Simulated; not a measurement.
# P₃ (quartet): correlated methods under varied settings

Aim: run P₃ (quartet) at one geometry under a spread of methods and options, and see what each costs and gives.

The runs use an electronic-structure code, Gaussian basis; the settings change from run to run.

24 further runs of the same task are left out: 9 that didn't finish, 15 set aside as unsound or not needed. Runs told in other sessions of the task aren't counted.

## (1) The geometry

The geometry is a PBE0/def2-TZVP stationary point (not a proven minimum).

3 atoms, charge 0, spin multiplicity 4.

Atoms are counted from 1 here; the program's logs count them from 0.

Bond lengths: P1–P2 2.056 Å, P2–P3 2.056 Å. Angles: P1–P2–P3 107.7°.

## (2) MP2 on UHF/6-31G*

File in.yaml:

```yaml
crystal:
  periodic: [false, false, false]
  atoms:
    - {symbol: P, position_ang: [0.000000, -0.404315, 1.659704]}
    - {symbol: P, position_ang: [0.000000, 0.808631, 0.000000]}
    - {symbol: P, position_ang: [0.000000, -0.404315, -1.659704]}
basis:
  gaussian: {orbitals: "6-31G*"}
magnetization: {spin_polarized: true, initial_magnetization: 3}
correlation: {method: mp2, electrons: outside_noble_gas}
```

Launch:

```bash
> dft run in.yaml --threads 1 --pin off --events-out ev --progress --plain --max-ram 2393MiB
```

The log of the run:

```text
Functional definition: HF
  name "HF"
  cite "Fock, Z. Phys. 61, 126 (1930) doi:10.1007/BF01340294"
  parent pbe
  exchange = exact_x
  correlation = 0
501 factors; integrals over basis functions are off by at most 6.3e-4 eV
mean field evaluation 1: about -27811.5359 eV, gradient 7.8e0 eV
mean field evaluation 2: about -27811.5944 eV, gradient 7.8e0 eV
mean field evaluation 4: about -27813.1327 eV, gradient 3.2e0 eV
mean field evaluation 8: about -27813.6657 eV, gradient 2.2e-1 eV
mean field evaluation 16: about -27809.6795 eV, gradient 9.8e0 eV
mean field evaluation 32: about -27811.1894 eV, gradient 2.0e-1 eV
mean field -27813.66715085 eV, -1022.1334150129 hartree, gradient 6.3e-6 eV, S^2 4.206388; 2 other end points of the search recorded, 0 dependent functions left out
15 core orbitals not correlated: weight in the atoms' cores, before any rotation towards them, 1.000 or more for the frozen orbitals, at most 0.000 for the correlated occupied ones
reference -27813.66715085 eV, -1022.1334150129 hartree; 9, 6 occupied and 33, 36 virtual orbitals, 501 factors
second order -6.52049925 eV of doubles, -0.00000000 eV of singles
Total energy: -27820.18765010 eV, -1022.3730389406 hartree
```

Run time: 1.3 s. Hardware: 1 thread of Arm Neoverse V1, shared host.

From the report: ⟨S²⟩ of the determinant 4.206 (pure quartet: 3.75).

## (3) BCCD on ROHF/cc-pVDZ

File in.yaml:

```yaml
crystal:
  periodic: [false, false, false]
  atoms:
    - {symbol: P, position_ang: [0.000000, -0.404315, 1.659704]}
    - {symbol: P, position_ang: [0.000000, 0.808631, 0.000000]}
    - {symbol: P, position_ang: [0.000000, -0.404315, -1.659704]}
basis:
  gaussian: {orbitals: cc-pVDZ}
magnetization: {spin_polarized: false, initial_magnetization: 3}
correlation: {method: bccd, electrons: outside_noble_gas, diis_vectors: 12}
scf: {lower_state_search: off}
```

Launched as before.

The log of the run, shortened:

```text
Functional definition: HF
  name "HF"
  cite "Fock, Z. Phys. 61, 126 (1930) doi:10.1007/BF01340294"
  parent pbe
[...]
579 factors; integrals over basis functions are off by at most 1.1e-3 eV
[...]
mean field -27814.20819828 eV, -1022.1532981393 hartree, gradient 7.9e-7 eV, S^2 3.750000; 0 other end points of the search recorded, 0 dependent functions left out
15 core orbitals not correlated: weight in the atoms' cores, before any rotation towards them, 1.000 or more for the frozen orbitals, at most 0.000 for the correlated occupied ones
reference -27814.20819828 eV, -1022.1532981393 hartree; 9, 6 occupied and 30, 33 virtual orbitals, 579 factors
second order -8.18403676 eV of doubles, -0.30929263 eV of singles
cycle   1  -9.05541022 eV  change   -5.5e-1 eV  update   1.1e-1
[...]
cycle  13  -9.48286044 eV  change   -1.0e-5 eV  update   1.3e-5
Total energy: -27823.69105872 eV, -1022.5017868329 hartree
Checks for a lower state left out: stability, starts, cluster_reference, orbital_swaps, neighbouring_geometries, increment
```

Wall time 1.8 s (1 thread of Arm Neoverse V1, shared host).

From the report: correlation -9.4829 eV; largest double amplitude 0.10.

## (4) MP2 on ROHF/6-31G

Changes to in.yaml since step 3:

```diff
@@ -7,5 +7,4 @@
 basis:
-  gaussian: {orbitals: cc-pVDZ}
+  gaussian: {orbitals: 6-31G}
 magnetization: {spin_polarized: false, initial_magnetization: 3}
-correlation: {method: bccd, electrons: outside_noble_gas, diis_vectors: 12}
-scf: {lower_state_search: off}
+correlation: {method: mp2, electrons: outside_noble_gas}
```

Same command.

The log of the run, shortened:

```text
Functional definition: HF
  name "HF"
  cite "Fock, Z. Phys. 61, 126 (1930) doi:10.1007/BF01340294"
  parent pbe
[...]
420 factors; integrals over basis functions are off by at most 1.3e-4 eV
[...]
mean field -27810.17417051 eV, -1022.0050503533 hartree, gradient 2.8e-6 eV, S^2 3.750000; 4 other end points of the search recorded, 0 dependent functions left out
[...]
15 core orbitals not correlated: weight in the atoms' cores, before any rotation towards them, 1.000 or more for the frozen orbitals, at most 0.000 for the correlated occupied ones
reference -27810.17417051 eV, -1022.0050503533 hartree; 9, 6 occupied and 15, 18 virtual orbitals, 420 factors
second order -3.79133277 eV of doubles, -0.15678087 eV of singles
Total energy: -27814.12228415 eV, -1022.1501408533 hartree
```

Run time: 1.1 s. Hardware: 1 thread of Arm Neoverse V1, shared host.

## (5) CCSD(T) on UHF/cc-pVDZ

File in.yaml:

```yaml
crystal:
  periodic: [false, false, false]
  atoms:
    - {symbol: P, position_ang: [0.000000, -0.404315, 1.659704]}
    - {symbol: P, position_ang: [0.000000, 0.808631, 0.000000]}
    - {symbol: P, position_ang: [0.000000, -0.404315, -1.659704]}
basis:
  gaussian: {orbitals: cc-pVDZ}
magnetization: {spin_polarized: true, initial_magnetization: 3}
correlation: {method: ccsd_t, electrons: outside_noble_gas}
scf: {lower_state_search: off}
```

Launched as before.

The log of the run, shortened:

```text
Functional definition: HF
  name "HF"
  cite "Fock, Z. Phys. 61, 126 (1930) doi:10.1007/BF01340294"
  parent pbe
[...]
579 factors; integrals over basis functions are off by at most 1.1e-3 eV
[...]
mean field -27815.28073333 eV, -1022.1927130755 hartree, gradient 5.8e-6 eV, S^2 4.190628; 0 other end points of the search recorded, 0 dependent functions left out
15 core orbitals not correlated: weight in the atoms' cores, before any rotation towards them, 1.000 or more for the frozen orbitals, at most 0.000 for the correlated occupied ones
reference -27815.28073333 eV, -1022.1927130755 hartree; 9, 6 occupied and 30, 33 virtual orbitals, 579 factors
second order -7.05343528 eV of doubles, -0.00000000 eV of singles
cycle   1  -7.83516362 eV  change   -7.8e-1 eV  update   1.1e-1
[...]
cycle  13  -8.45257532 eV  change    1.2e-5 eV  update   6.8e-6
perturbative correction -0.39436502 eV, -0.0144926470 hartree
Total energy: -27824.12767367 eV, -1022.5178321362 hartree
Checks for a lower state left out: stability, starts, cluster_reference, orbital_swaps, neighbouring_geometries, increment
```

Run time: 1.5 s. Hardware: 1 thread of Arm Neoverse V1, shared host.

From the report: ⟨S²⟩ of the determinant 4.191 (pure quartet: 3.75); correlation -8.8469 eV; T1 0.048; largest double amplitude 0.10.

## (6) MP2 on UHF/cc-pVDZ

Changes to in.yaml since step 5:

```diff
@@ -9,3 +9,3 @@
 magnetization: {spin_polarized: true, initial_magnetization: 3}
-correlation: {method: ccsd_t, electrons: outside_noble_gas}
-scf: {lower_state_search: off}
+correlation: {method: mp2, electrons: valence}
+output: {forces: true}
```

The command is unchanged.

The log of the run, shortened:

```text
Functional definition: HF
  name "HF"
  cite "Fock, Z. Phys. 61, 126 (1930) doi:10.1007/BF01340294"
  parent pbe
[...]
579 factors; integrals over basis functions are off by at most 1.1e-3 eV
[...]
mean field -27815.28073333 eV, -1022.1927130755 hartree, gradient 5.8e-6 eV, S^2 4.190628; 2 other end points of the search recorded, 0 dependent functions left out
15 core orbitals not correlated: weight in the atoms' cores, before any rotation towards them, 1.000 or more for the frozen orbitals, at most 0.000 for the correlated occupied ones
reference -27815.28073333 eV, -1022.1927130755 hartree; 9, 6 occupied and 30, 33 virtual orbitals, 579 factors
second order -7.05343528 eV of doubles, -0.00000000 eV of singles
[...]
Total energy: -27822.33416862 eV, -1022.4519220412 hartree
Atom 0 at     0.000000    -0.404315     1.659704 Å, force    -0.000000    -0.419096     0.552543 eV/Å
Atom 1 at     0.000000     0.808631     0.000000 Å, force    -0.000000     0.838193     0.000000 eV/Å
Atom 2 at     0.000000    -0.404315    -1.659704 Å, force     0.000000    -0.419096    -0.552543 eV/Å
Dipole moment:    -0.000000    -0.052555    -0.000000 e Å
```

Run time: 2.2 s. Hardware: 1 thread of Arm Neoverse V1, shared host.

From the report: ⟨S²⟩ of the determinant 4.191 (pure quartet: 3.75).

## (7) BCCD(T)/cc-pVDZ

File in.yaml:

```yaml
crystal:
  periodic: [false, false, false]
  atoms:
    - {symbol: P, position_ang: [0.000000, -0.404315, 1.659704]}
    - {symbol: P, position_ang: [0.000000, 0.808631, 0.000000]}
    - {symbol: P, position_ang: [0.000000, -0.404315, -1.659704]}
basis:
  gaussian: {orbitals: cc-pVDZ, fitting: {mean_field: def2-universal-jkfit}}
magnetization: {spin_polarized: false, initial_magnetization: 3}
hamiltonian: {xc: {name: B3LYP}}
correlation: {method: bccd_t, electrons: outside_noble_gas}
```

The command is unchanged.

The log of the run, shortened:

```text
Functional definition: B3LYP
  name "B3LYP"
  cite "Stephens, Devlin, Chabalowski & Frisch, J. Phys. Chem. 98, 11623 (1994) doi:10.1021/j100096a001"
  cite "Becke, Phys. Rev. A 38, 3098 (1988) doi:10.1103/PhysRevA.38.3098"
  cite "Lee, Yang & Parr, Phys. Rev. B 37, 785 (1988) doi:10.1103/PhysRevB.37.785"
  cite "Vosko, Wilk & Nusair, Can. J. Phys. 58, 1200 (1980) doi:10.1139/p80-159"
[...]
384 factors; integrals over basis functions are off by at most 7.0e-3 eV
[...]
mean field -27865.24685849 eV, -1024.0289343068 hartree, gradient 4.1e-7 eV, S^2 3.750000; 2 other end points of the search recorded, 0 dependent functions left out
[...]
15 core orbitals not correlated: weight in the atoms' cores, before any rotation towards them, 1.000 or more for the frozen orbitals, at most 0.000 for the correlated occupied ones
reference -27813.63977763 eV, -1022.1324090658 hartree; 9, 6 occupied and 30, 33 virtual orbitals, 384 factors
second order -8.87052492 eV of doubles, -0.58457152 eV of singles
cycle   1  -9.41667055 eV  change    4.9e-2 eV  update   1.2e-1
[...]
cycle  14  -9.91044576 eV  change    1.3e-6 eV  update   2.6e-6
perturbative correction -0.45699501 eV, -0.0167942568 hartree
Total energy: -27824.00721840 eV, -1022.5134054869 hartree
```

Run time: 5.5 s. Hardware: 1 thread of Arm Neoverse V1, shared host.

From the report: correlation -10.3674 eV; largest double amplitude 0.10.

## (8) CASSCF(5,4)/STO-3G

File in.yaml:

```yaml
crystal:
  periodic: [false, false, false]
  atoms:
    - {symbol: P, position_ang: [0.000000, -0.404315, 1.659704]}
    - {symbol: P, position_ang: [0.000000, 0.808631, 0.000000]}
    - {symbol: P, position_ang: [0.000000, -0.404315, -1.659704]}
basis:
  gaussian: {orbitals: STO-3G}
magnetization: {spin_polarized: false, initial_magnetization: 3}
correlation: {active_space: {window: {electrons: 5, orbitals: 4}}}
accuracy: high
```

Same command.

The log of the run:

```text
Functional definition: HF
  name "HF"
  cite "Fock, Z. Phys. 61, 126 (1930) doi:10.1007/BF01340294"
  parent pbe
  exchange = exact_x
  correlation = 0
489 factors; integrals over basis functions are off by at most 4.1e-9 eV
mean field evaluation 1: about -27500.0274 eV, gradient 7.1e0 eV
mean field evaluation 2: about -27500.0594 eV, gradient 7.1e0 eV
mean field evaluation 4: about -27500.7043 eV, gradient 1.1e0 eV
mean field evaluation 8: about -27500.7235 eV, gradient 6.7e-3 eV
mean field evaluation 16: about -27500.7235 eV, gradient 3.2e-5 eV
mean field evaluation 32: about -27500.9056 eV, gradient 1.2e-4 eV
mean field evaluation 64: about -27500.7235 eV, gradient 3.2e-2 eV
mean field -27500.90559273 eV, -1010.6396397494 hartree, gradient 1.3e-8 eV, S^2 3.750000; 5 other end points of the search recorded, 0 dependent functions left out
reference -27500.90559273 eV, -1010.6396397494 hartree; 24, 21 occupied and 3, 6 virtual orbitals, 489 factors
state -27500.90559273 eV, -1010.6396397494 hartree
Total energy: -27500.90559273 eV, -1010.6396397494 hartree
```

Run time: 0.78 s. Hardware: 1 thread of Arm Neoverse V1, shared host.

From the report: 4 determinants; active occupations 2.00, 1.00, 1.00, 1.00. With so small a space the active step adds no correlation: the energy is the mean field's.

## (9) MP2 on ROHF/def2-SVP

Changes to in.yaml since step 8:

```diff
@@ -7,5 +7,5 @@
 basis:
-  gaussian: {orbitals: STO-3G}
+  gaussian: {orbitals: def2-SVP}
 magnetization: {spin_polarized: false, initial_magnetization: 3}
-correlation: {active_space: {window: {electrons: 5, orbitals: 4}}}
-accuracy: high
+correlation: {method: mp2, electrons: outside_noble_gas}
+output: {forces: true}
```

Launched as before.

The log of the run, shortened:

```text
Functional definition: HF
  name "HF"
  cite "Fock, Z. Phys. 61, 126 (1930) doi:10.1007/BF01340294"
  parent pbe
[...]
476 factors; integrals over basis functions are off by at most 1.1e-3 eV
[...]
mean field -27805.23687443 eV, -1021.8236080689 hartree, gradient 2.9e-6 eV, S^2 3.750000; 4 other end points of the search recorded, 0 dependent functions left out
[...]
15 core orbitals not correlated: weight in the atoms' cores, before any rotation towards them, 1.000 or more for the frozen orbitals, at most 0.000 for the correlated occupied ones
reference -27805.23687443 eV, -1021.8236080689 hartree; 9, 6 occupied and 30, 33 virtual orbitals, 476 factors
second order -7.88900991 eV of doubles, -0.22650297 eV of singles
[...]
WARN: the results are in doubt because the forces break the atoms' symmetry
Total energy: -27813.35238732 eV, -1022.1218476665 hartree
Atom 0 at     0.000000    -0.404315     1.659704 Å, force    -0.000000    -0.047989    -0.007047 eV/Å
Atom 1 at     0.000000     0.808631     0.000000 Å, force     0.000000     0.220554     0.170461 eV/Å
Atom 2 at     0.000000    -0.404315    -1.659704 Å, force    -0.000000    -0.172565    -0.163414 eV/Å
Dipole moment:     0.000000    -0.055151    -0.013947 e Å
In doubt: the forces break the atoms' symmetry
```

Wall time 2.6 s (1 thread of Arm Neoverse V1, shared host).

The program marks this result as in doubt; its last lines say why.

## (10) CASSCF(5,6)/cc-pVDZ

Changes to in.yaml since step 9:

```diff
@@ -7,5 +7,4 @@
 basis:
-  gaussian: {orbitals: def2-SVP}
+  gaussian: {orbitals: cc-pVDZ}
 magnetization: {spin_polarized: false, initial_magnetization: 3}
-correlation: {method: mp2, electrons: outside_noble_gas}
-output: {forces: true}
+correlation: {active_space: {window: {electrons: 5, orbitals: 6}, states: [{multiplicity: 4, weights: [1, 1]}]}}
```

Launched as before.

The log of the run:

```text
Functional definition: HF
  name "HF"
  cite "Fock, Z. Phys. 61, 126 (1930) doi:10.1007/BF01340294"
  parent pbe
  exchange = exact_x
  correlation = 0
1021 factors; integrals over basis functions are off by at most 1.1e-7 eV
mean field evaluation 1: about -27812.8423 eV, gradient 7.1e0 eV
mean field evaluation 2: about -27813.2156 eV, gradient 8.2e0 eV
mean field evaluation 4: about -27814.1003 eV, gradient 1.9e0 eV
mean field evaluation 8: about -27814.2068 eV, gradient 3.2e-1 eV
mean field evaluation 16: about -27814.2083 eV, gradient 4.3e-3 eV
mean field evaluation 32: about -27814.2562 eV, gradient 1.2e-2 eV
mean field evaluation 64: about -27814.2083 eV, gradient 5.4e-6 eV
mean field -27814.25626733 eV, -1022.1550646444 hartree, gradient 1.9e-6 eV, S^2 3.750000; 4 other end points of the search recorded, 0 dependent functions left out
reference -27814.25626733 eV, -1022.1550646444 hartree; 24, 21 occupied and 30, 33 virtual orbitals, 1021 factors
state -27815.27664868 eV, -1022.1925629672 hartree
state -27813.40531837 eV, -1022.1237928470 hartree
Total energy: -27814.34098353 eV, -1022.1581779071 hartree
```

Wall time 12 s (1 thread of Arm Neoverse V1, shared host).

From the report: 90 determinants; active occupations (of the averaged states) 1.58, 1.02, 1.01, 0.99, 0.40, 0.00.

## (11) All runs side by side

Where basis and cores are those of an earlier RCCSDT(Q)/cc-pVDZ run (-27824.2444 eV), and the records show the same count of frozen orbitals and kind of state, the miss against it is given; a blank cell means that this couldn't be shown. † marks a result that the program doubts.

```
                                       level         correlated  functions  energy (eV)  from RCCSDT(Q) (meV)    time
                           MP2 on UHF/6-31G*  outside noble gas         57  -27820.1877                         1.3 s
                        BCCD on ROHF/cc-pVDZ  outside noble gas         54  -27823.6911                 553.4   1.8 s
                           MP2 on ROHF/6-31G  outside noble gas         39  -27814.1223                         1.1 s
                      CCSD(T) on UHF/cc-pVDZ  outside noble gas         54  -27824.1277                 116.7   1.5 s
                          MP2 on UHF/cc-pVDZ            valence         54  -27822.3342                1910.2   2.2 s
         BCCD(T)/cc-pVDZ (on B3LYP orbitals)  outside noble gas         54  -27824.0072                 237.2   5.5 s
                          CASSCF(5,4)/STO-3G                            27  -27500.9056                        0.78 s
                      MP2 on ROHF/def2-SVP †  outside noble gas         54  -27813.3524                         2.6 s
CASSCF(5,6)/cc-pVDZ (mean of several states)                            54  -27814.3410                          12 s
```

## (12) Outcome

| quantity | value |
| --- | --- |
| runs | 9 |
| quickest | CASSCF(5,4)/STO-3G, 0.78 s |
| slowest | CASSCF(5,6)/cc-pVDZ (mean of several states), 12 s |

**Reading.** Total energies in different bases, with other cores or another treatment of relativity can't be set against each other. CASSCF(5,6)/cc-pVDZ (mean of several states) took 15 times as long as CASSCF(5,4)/STO-3G; the jobs differ in more than the method. Among the correlated runs with a miss given, it spans +117 to +1910 meV. Cores frozen from Kohn-Sham orbitals shift the total energy.
